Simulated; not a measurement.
With r²SCAN+D4 (plane waves, PAW), Rb in the bcc (W type) structure (Im-3m) relaxes to a = 5.723 Å.

Electronic character: metallic (no gap).

Measured, for comparison: a (Å) 5.576 [static lattice; 0 K; as given in Gábor I. Csonka, John P. Perdew, Adrienn Ruzsinszky et al., Physical Review B (2009), arXiv:0903.4037] against 5.723. The calculation is for a static lattice.

The r²SCAN+D4 relaxation kept the symmetry of its start. The pairwise dispersion correction was not fitted to metals. Spin–orbit coupling is left out wherever it is not named.

Potentials: the later of the program's two PAW sets.
